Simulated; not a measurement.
According to DFT-r²SCAN with PAW potentials, AlRu in the CsCl type structure (Pm-3m) relaxes to a = 2.983 Å. Its formation energy from the elements is -0.71 eV/atom, with no fitted shifts.

Electronic character: metallic (no gap).

An equation-of-state fit gives a bulk modulus of 220 GPa. The relaxed-ion elastic constants in GPa are C11 = 347, C12 = 157, C44 = 136. The elastic constants imply a Debye temperature near 537 K.

Measured, for comparison: ΔH_f (eV/atom) -0.64 [room temperature; 298 K; as given in Amanda Wang, Ryan Kingsbury, Matthew McDermott et al., Scientific Reports (2021), doi:10.1038/s41598-021-94550-5] against -0.71. The calculation is for a static lattice.

The cell was relaxed with r²SCAN under the symmetry of its start. No spin polarisation was allowed. As this level gives no gap, shear constants depend on the k-mesh and smearing (Fermi–Dirac, 0.1 eV here). The references are the lowest solids computed at this level, not always the standard phases. Scalar-relativistic: spin–orbit coupling is off unless named, which matters more the heavier the elements.

Potentials: the later of the program's two PAW sets.
